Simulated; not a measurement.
A calculation on black phosphorus returned cohesive energy 4.24 eV/atom, band gap 0.00 eV.

For reference: band gap 0.35 eV (measured, temperature not stated, no zero-point or thermal correction; as tabulated in Das et al. (2018), arXiv:1807.05623).

Q: Which level of theory produced these numbers?
A) HSE06-D3(BJ)
B) LC-ωPBE
C) PBEsol-D3(BJ)
D) r²SCAN+rVV10

A: C, PBEsol-D3(BJ)

The others give: LC-ωPBE 3.14 eV/atom, 4.93 eV; r²SCAN+rVV10 3.55 eV/atom, 0.03 eV; HSE06-D3(BJ) 3.74 eV/atom, 0.24 eV.

Unless a cell is named, each level is at its own relaxed cell (HSE06-D3(BJ) 17.51, LC-ωPBE 19.77, PBEsol-D3(BJ) 15.85, r²SCAN+rVV10 19.70 Å³/atom).

A gap of zero means that the bands touch or overlap. Density-functional gaps are differences of (generalised) Kohn–Sham levels.

Caveats: the cell comes from a level without a dispersion term, which matters for the spacing of layers, chains or molecules (LC-ωPBE). The program's density-functional and Hartree–Fock values are scalar-relativistic unless marked +SOC, with PAW data made under PBE.
